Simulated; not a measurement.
# CH8Si2: energies and forces away from the minimum

Aim: displace all atoms at random from the minimum and see how well density functionals give the CCSD(T) energy and forces there.

The runs use an electronic-structure code, Gaussian basis; single points with forces in def2-TZVPP.

Levels: PBE-D4, r2SCAN-D4, PBE0-D4, wB97M-V, Hartree-Fock, MP2, CCSD, CCSD(T). 

Correlated methods freeze the cores.

2 further runs of the same task are left out: 2 set aside as unsound or not needed.

## 1. Starting geometry

SMILES `[SiH3]C[SiH3]`, 11 atoms, charge 0, spin multiplicity 1.

Atoms are counted from 1 here; the program's logs count them from 0.

Bond lengths: Si1–C2 1.784 Å, Si1–H4 1.471 Å, Si1–H5 1.498 Å, Si1–H6 1.501 Å, C2–Si3 1.811 Å, C2–H7 1.075 Å, C2–H8 1.103 Å, Si3–H9 1.537 Å, Si3–H10 1.493 Å, Si3–H11 1.496 Å. Angles: C2–Si1–H4 110.0°, C2–Si1–H5 114.2°, C2–Si1–H6 114.9°, H4–Si1–H5 102.8°, H4–Si1–H6 105.5°, H5–Si1–H6 108.4°, Si1–C2–Si3 105.2°, Si1–C2–H7 112.3°, Si1–C2–H8 111.0°, Si3–C2–H7 109.6°, Si3–C2–H8 108.9°, H7–C2–H8 109.7°, C2–Si3–H9 113.5°, C2–Si3–H10 113.6°, C2–Si3–H11 110.4°, H9–Si3–H10 106.9°, H9–Si3–H11 105.4°, H10–Si3–H11 106.5°.

Coordinates:

```
Si   -1.0358    0.9454   -0.3002
C    -0.3244   -0.6874   -0.3973
Si    1.2275   -0.5867    0.5313
H    -2.2948    0.9919   -1.0591
H    -0.2145    2.0125   -0.9563
H    -1.3850    1.4006    1.0864
H    -0.9594   -1.4351    0.0415
H    -0.0984   -0.9587   -1.4421
H     1.0322   -0.2230    2.0121
H     2.1988    0.3961   -0.0329
H     1.9193   -1.9126    0.5371
```

## 2. A first relaxation in a small basis

pre/in.yaml reads:

```yaml
crystal:
  periodic: [false, false, false]
  atoms:
    - {symbol: Si, position_ang: [-1.035800, 0.945400, -0.300200]}
    - {symbol: C, position_ang: [-0.324400, -0.687400, -0.397300]}
    - {symbol: Si, position_ang: [1.227500, -0.586700, 0.531300]}
    - {symbol: H, position_ang: [-2.294800, 0.991900, -1.059100]}
    - {symbol: H, position_ang: [-0.214500, 2.012500, -0.956300]}
    - {symbol: H, position_ang: [-1.385000, 1.400600, 1.086400]}
    - {symbol: H, position_ang: [-0.959400, -1.435100, 0.041500]}
    - {symbol: H, position_ang: [-0.098400, -0.958700, -1.442100]}
    - {symbol: H, position_ang: [1.032200, -0.223000, 2.012100]}
    - {symbol: H, position_ang: [2.198800, 0.396100, -0.032900]}
    - {symbol: H, position_ang: [1.919300, -1.912600, 0.537100]}
basis:
  gaussian: {orbitals: def2-SVP}
hamiltonian: {xc: pbe, dispersion: d4}
relax: {f_tol: 0.03, max_steps: 250}
```

The command line of these runs was not kept.

The log in pre was not kept; the run's report gives a total energy of -16906.734280 eV.

Wall time 3.3 s (4 threads, shared host); peak memory 0.15 GiB.

Close pairs (by a distance rule), those that changed most:

```tsv
bond	before (Å)	after (Å)	change (Å)
Si1–C2	1.784	1.894	+0.110
C2–Si3	1.811	1.894	+0.083
C2–H7	1.075	1.112	+0.037
Si1–H4	1.471	1.506	+0.035
Si3–H9	1.537	1.506	-0.032
Si3–H10	1.493	1.506	+0.013
Si3–H11	1.496	1.506	+0.011
C2–H8	1.103	1.112	+0.009
```

## 3. Relaxation at PBE0-D4

relax/in.yaml reads:

```yaml
crystal:
  periodic: [false, false, false]
  atoms:
    - {symbol: Si, position_ang: [-1.167952, 1.044385, -0.361241]}
    - {symbol: C, position_ang: [-0.279646, -0.628312, -0.360181]}
    - {symbol: Si, position_ang: [1.357848, -0.666345, 0.590704]}
    - {symbol: H, position_ang: [-2.453860, 0.969742, -1.141912]}
    - {symbol: H, position_ang: [-0.293249, 2.099779, -0.983923]}
    - {symbol: H, position_ang: [-1.489935, 1.465667, 1.047849]}
    - {symbol: H, position_ang: [-0.960622, -1.392888, 0.072659]}
    - {symbol: H, position_ang: [-0.087198, -0.929849, -1.412656]}
    - {symbol: H, position_ang: [1.131150, -0.309417, 2.035657]}
    - {symbol: H, position_ang: [2.326062, 0.325622, 0.003122]}
    - {symbol: H, position_ang: [1.982901, -2.035384, 0.530423]}
basis:
  gaussian: {orbitals: def2-TZVP}
hamiltonian: {xc: pbe0, dispersion: d4}
relax: {f_tol: 0.005, max_steps: 200}
```

The log of the run, cut to the lines that bear on the results:

```text
Functional definition: PBE0
  name "PBE0"
  cite "Adamo & Barone, J. Chem. Phys. 110, 6158 (1999) doi:10.1063/1.478522"
  cite "Perdew, Burke & Ernzerhof, Phys. Rev. Lett. 77, 3865 (1996) doi:10.1103/PhysRevLett.77.3865"
  parent pbe
[...]
1068 factors; their error is unknown
[...]
mean field -16915.33422910 eV, -621.6270672942 hartree, gradient 7.6e-5 eV, S^2 0.000000; 0 other end points of the search recorded, 0 dependent functions left out
[...]
reference -16915.33426484 eV, -621.6270686074 hartree; 21, 21 occupied and 132, 132 virtual orbitals, 1068 factors
relax step   1: F+E_penalty+E_count = -16915.51536074 eV  Δ(F+E_penalty+E_count) = +0.000e0 eV  max|allowed force component| = 4.870e-1 eV/Å  Δτ_max = 0.0000 Å  (24 SCF iters, accepted)
[...]
relax step   4: F+E_penalty+E_count = -16915.55115002 eV  Δ(F+E_penalty+E_count) = -3.973e-5 eV  max|allowed force component| = 5.210e-3 eV/Å  Δτ_max = 0.0027 Å  (21 SCF iters, accepted)
[...]
relax step   5: F+E_penalty+E_count = -16915.55116449 eV  Δ(F+E_penalty+E_count) = -1.446e-5 eV  max|allowed force component| = 3.830e-3 eV/Å  Δτ_max = 0.0015 Å  (19 SCF iters, accepted)
1068 factors; their error is unknown
mean field -16915.36859954 eV, -621.6283303846 hartree, gradient 6.3e-5 eV, S^2 0.000000; 1 other end points of the search recorded, 0 dependent functions left out
[...]
reference -16915.36863495 eV, -621.6283316856 hartree; 21, 21 occupied and 132, 132 virtual orbitals, 1068 factors
Total energy: -16915.55119989 eV, -621.6350408235 hartree
Atom 0 at    -1.150458     1.029525    -0.355561 Å, force    -0.001789     0.001592    -0.000537 eV/Å
Atom 1 at    -0.279107    -0.627248    -0.359690 Å, force    -0.001720    -0.003830    -0.002315 eV/Å
Atom 2 at     1.338236    -0.656074     0.582401 Å, force     0.002044    -0.001006     0.000909 eV/Å
Atom 3 at    -2.422718     0.965598    -1.124557 Å, force    -0.000103     0.001600     0.000496 eV/Å
Atom 4 at    -0.281392     2.069040    -0.969409 Å, force     0.000235    -0.000616     0.000558 eV/Å
Atom 5 at    -1.463706     1.442264     1.038784 Å, force     0.000805    -0.000367    -0.000264 eV/Å
Atom 6 at    -0.950081    -1.379495     0.068743 Å, force     0.000888     0.000961    -0.000629 eV/Å
Atom 7 at    -0.088066    -0.922411    -1.397004 Å, force    -0.000276     0.000357     0.001375 eV/Å
Atom 8 at     1.109081    -0.300117     2.008395 Å, force    -0.000390     0.000438    -0.000712 eV/Å
Atom 9 at     2.290255     0.327181    -0.000305 Å, force    -0.000843     0.000115     0.000154 eV/Å
Atom 10 at     1.963455    -2.005262     0.528705 Å, force     0.001148     0.000756     0.000964 eV/Å
Dipole moment:    -0.068495    -0.149478    -0.086888 e Å
```

It took 7 s on 4 threads, shared host; peak memory 0.36 GiB.

Step by step:

```tsv
step	energy from step 1 (eV)	largest force component (eV/Å)
1	0.0000	0.4870
2	-0.0327	0.1437
3	-0.0357	0.0123
4	-0.0358	0.0052
5	-0.0358	0.0038
```

Distances of close pairs at the start and the end, largest changes first:

```tsv
bond	before (Å)	after (Å)	change (Å)
C2–Si3	1.894	1.872	-0.022
Si1–C2	1.894	1.872	-0.022
Si3–H11	1.506	1.488	-0.018
Si1–H4	1.506	1.488	-0.018
Si1–H5	1.506	1.488	-0.018
Si3–H10	1.506	1.488	-0.018
Si1–H6	1.506	1.488	-0.018
Si3–H9	1.506	1.488	-0.018
```

## 4. Reference energies at the minimum

min-pbe-tzvpp/in.yaml reads:

```yaml
crystal:
  periodic: [false, false, false]
  atoms:
    - {symbol: Si, position_ang: [-1.150458, 1.029525, -0.355561]}
    - {symbol: C, position_ang: [-0.279107, -0.627248, -0.359690]}
    - {symbol: Si, position_ang: [1.338236, -0.656074, 0.582401]}
    - {symbol: H, position_ang: [-2.422718, 0.965598, -1.124557]}
    - {symbol: H, position_ang: [-0.281392, 2.069040, -0.969409]}
    - {symbol: H, position_ang: [-1.463706, 1.442264, 1.038784]}
    - {symbol: H, position_ang: [-0.950081, -1.379495, 0.068743]}
    - {symbol: H, position_ang: [-0.088066, -0.922411, -1.397004]}
    - {symbol: H, position_ang: [1.109081, -0.300117, 2.008395]}
    - {symbol: H, position_ang: [2.290255, 0.327181, -0.000305]}
    - {symbol: H, position_ang: [1.963455, -2.005262, 0.528705]}
basis:
  gaussian: {orbitals: def2-TZVPP}
hamiltonian: {xc: pbe, dispersion: d4}
```

min-r2scan-tzvpp/in.yaml, as changes to min-pbe-tzvpp/in.yaml:

```diff
-hamiltonian: {xc: pbe, dispersion: d4}
+hamiltonian: {xc: r2scan, dispersion: d4}
```

min-pbe0-tzvpp/in.yaml:

```diff
-hamiltonian: {xc: pbe, dispersion: d4}
+hamiltonian: {xc: pbe0, dispersion: d4}
```

min-b3lyp-tzvpp/in.yaml:

```diff
-hamiltonian: {xc: pbe, dispersion: d4}
+hamiltonian: {xc: {name: B3LYP}, dispersion: d4}
```

min-wb97mv-tzvpp/in.yaml:

```diff
-hamiltonian: {xc: pbe, dispersion: d4}
+hamiltonian: {xc: {name: wB97M-V}}
```

min-ccsdt-tzvpp/in.yaml:

```diff
-hamiltonian: {xc: pbe, dispersion: d4}
+correlation: {method: ccsd_t}
```

Output in min-pbe-tzvpp:

```text
Functional definition: PBE
  name "PBE"
[... 2 set-up lines as earlier in the session ...]
  parameter kappa = 0.804
  parameter beta = 0.06672455060314922
  exchange = pbe_x(kappa = kappa, mu = beta*pi^2/3)
  correlation = pbe_c(beta = beta)
1228 factors; their error is unknown
mean field evaluation 1: about -16904.3878 eV, gradient 6.2e1 eV
mean field evaluation 2: about -16887.7456 eV, gradient 9.0e1 eV
mean field evaluation 4: about -16913.3840 eV, gradient 3.3e0 eV
mean field evaluation 8: about -16913.4115 eV, gradient 4.3e-2 eV
mean field evaluation 16: about -16913.3739 eV, gradient 1.1e-5 eV
mean field -16913.37386851 eV, -621.5550253714 hartree, gradient 1.1e-5 eV, S^2 0.000000; 0 other end points of the search recorded, 0 dependent functions left out
reference -16913.37391520 eV, -621.5550270870 hartree; 21, 21 occupied and 206, 206 virtual orbitals, 1228 factors
Total energy: -16913.59005837 eV, -621.5629702019 hartree
```

min-r2scan-tzvpp printed:

```text
Functional definition: r2SCAN
  name "r2SCAN"
  cite "Furness, Kaplan, Ning, Perdew & Sun, J. Phys. Chem. Lett. 11, 8208 (2020) doi:10.1021/acs.jpclett.0c02405"
  cite "Furness, Kaplan, Ning, Perdew & Sun, J. Phys. Chem. Lett. 11, 9248 (2020) doi:10.1021/acs.jpclett.0c03077"
  parent r2scan
  parameter k0 = 0.174
  parameter k1 = 0.065
  parameter a1 = 4.9479
  exchange = r2scan_x(k0 = k0, k1 = k1, a1 = a1)
  correlation = r2scan_c
1228 factors; their error is unknown
mean field evaluation 1: about -16914.3758 eV, gradient 5.5e1 eV
mean field evaluation 2: about -16905.5266 eV, gradient 7.3e1 eV
mean field evaluation 4: about -16921.3980 eV, gradient 1.8e0 eV
mean field evaluation 8: about -16921.4064 eV, gradient 7.3e-2 eV
mean field evaluation 16: about -16921.3679 eV, gradient 5.4e-5 eV
mean field -16921.36789042 eV, -621.8488002577 hartree, gradient 5.4e-5 eV, S^2 0.000000; 0 other end points of the search recorded, 0 dependent functions left out
reference -16921.36790518 eV, -621.8488008002 hartree; 21, 21 occupied and 206, 206 virtual orbitals, 1228 factors
Total energy: -16921.42025307 eV, -621.8507245497 hartree
```

Output in min-pbe0-tzvpp, cut to the lines that bear on the results:

```text
[... 5 set-up lines as earlier in the session ...]
  parameter a = 0.25
[... 2 set-up lines as earlier in the session ...]
  exchange = (1 - a)*pbe_x(kappa = kappa, mu = beta*pi^2/3) + a*exact_x
[... 1 set-up line as earlier in the session ...]
1234 factors; their error is unknown
mean field evaluation 1: about -16910.2537 eV, gradient 4.8e1 eV
mean field evaluation 2: about -16906.8000 eV, gradient 5.6e1 eV
mean field evaluation 4: about -16915.3856 eV, gradient 8.8e-1 eV
mean field evaluation 8: about -16915.4151 eV, gradient 1.5e-2 eV
mean field -16915.41507970 eV, -621.6300384990 hartree, gradient 2.4e-5 eV, S^2 0.000000; 0 other end points of the search recorded, 0 dependent functions left out
reference -16915.41511475 eV, -621.6300397868 hartree; 21, 21 occupied and 206, 206 virtual orbitals, 1234 factors
Total energy: -16915.59767970 eV, -621.6367489252 hartree
```

Output in min-b3lyp-tzvpp:

```text
Functional definition: B3LYP
  name "B3LYP"
  cite "Stephens, Devlin, Chabalowski & Frisch, J. Phys. Chem. 98, 11623 (1994) doi:10.1021/j100096a001"
  cite "Becke, Phys. Rev. A 38, 3098 (1988) doi:10.1103/PhysRevA.38.3098"
  cite "Lee, Yang & Parr, Phys. Rev. B 37, 785 (1988) doi:10.1103/PhysRevB.37.785"
  cite "Vosko, Wilk & Nusair, Can. J. Phys. 58, 1200 (1980) doi:10.1139/p80-159"
  parameter a0 = 0.2
  parameter ax = 0.72
  parameter ac = 0.81
  exchange = (1 - a0 - ax)*slater_x + ax*b88_x + a0*exact_x
  correlation = (1 - ac)*vwn_rpa_c + ac*lyp_c
1234 factors; their error is unknown
mean field evaluation 1: about -16918.6192 eV, gradient 5.3e1 eV
mean field evaluation 2: about -16912.6463 eV, gradient 6.6e1 eV
mean field evaluation 4: about -16925.0937 eV, gradient 1.2e0 eV
mean field evaluation 8: about -16925.1104 eV, gradient 2.8e-1 eV
mean field -16925.11052813 eV, -621.9863396566 hartree, gradient 3.8e-5 eV, S^2 0.000000; 0 other end points of the search recorded, 0 dependent functions left out
reference -16925.11081797 eV, -621.9863503084 hartree; 21, 21 occupied and 206, 206 virtual orbitals, 1234 factors
Total energy: -16925.46001200 eV, -621.9991829523 hartree
```

Output in min-wb97mv-tzvpp, cut to the lines that bear on the results:

```text
Functional definition: wB97M-V
  name "wB97M-V"
  cite "Mardirossian & Head-Gordon, J. Chem. Phys. 144, 214110 (2016) doi:10.1063/1.4952647"
  cite "Becke, J. Chem. Phys. 107, 8554 (1997) doi:10.1063/1.475007"
  cite "Vydrov & Van Voorhis, J. Chem. Phys. 133, 244103 (2010) doi:10.1063/1.3521275"
  # Of w^i u^j: cxij and so on, Table III.
[...]
  gx(w, u) = 1 - cx + cx01*u + cx10*w
  gss(w, u) = css00 + css04*u^4 + css10*w + css20*w^2 + css43*w^4*u^3
  gos(w, u) = cos00 + cos10*w + (cos20 + cos21*u)*w^2 + (cos60 + cos61*u)*w^6
[...]
      + integral(e_c_pw_mod_opposite_spin*gos(b97_w_opposite, b97_u_opposite)) + vv10(b, c)
1234 factors; their error is unknown
311 factors; integrals over basis functions are off by at most 1.1e-5 eV
[...]
mean field -16921.25798048 eV, -621.8447611419 hartree, gradient 7.3e-5 eV, S^2 0.000000; 0 other end points of the search recorded, 0 dependent functions left out
reference -16921.25803872 eV, -621.8447632824 hartree; 21, 21 occupied and 206, 206 virtual orbitals, 1234 factors
Total energy: -16921.25803872 eV, -621.8447632824 hartree
```

Log of min-ccsdt-tzvpp, cut to the lines that bear on the results:

```text
Functional definition: HF
  name "HF"
  cite "Fock, Z. Phys. 61, 126 (1930) doi:10.1007/BF01340294"
[... 1 set-up line as earlier in the session ...]
[...]
1268 factors; integrals over basis functions are off by at most 9.8e-4 eV
[...]
mean field -16882.75827145 eV, -620.4299229313 hartree, gradient 1.1e-6 eV, S^2 0.000000; 0 other end points of the search recorded, 0 dependent functions left out
11 core orbitals not correlated: weight in the atoms' cores, before any rotation towards them, 1.000 or more for the frozen orbitals, at most 0.000 for the correlated occupied ones
reference -16882.75827145 eV, -620.4299229313 hartree; 10, 10 occupied and 206, 206 virtual orbitals, 1268 factors
second order -12.01461047 eV of doubles, -0.00000000 eV of singles
cycle   1  -13.09571871 eV  change    -1.1e0 eV  update   8.1e-2
[...]
cycle   8  -13.57044349 eV  change   -1.7e-5 eV  update   1.7e-5
perturbative correction -0.45891051 eV, -0.0168646500 hartree
Total energy: -16896.78762545 eV, -620.9454921813 hartree
```

They took 1.2 s (min-pbe-tzvpp), 2.2 s (min-r2scan-tzvpp), 1.2 s (min-pbe0-tzvpp), 1.4 s (min-b3lyp-tzvpp), 3.4 s (min-wb97mv-tzvpp), 16 s (min-ccsdt-tzvpp) on 4 threads, shared host; peak memory 3.8 GiB.

(Continued in part 2 of 2.)
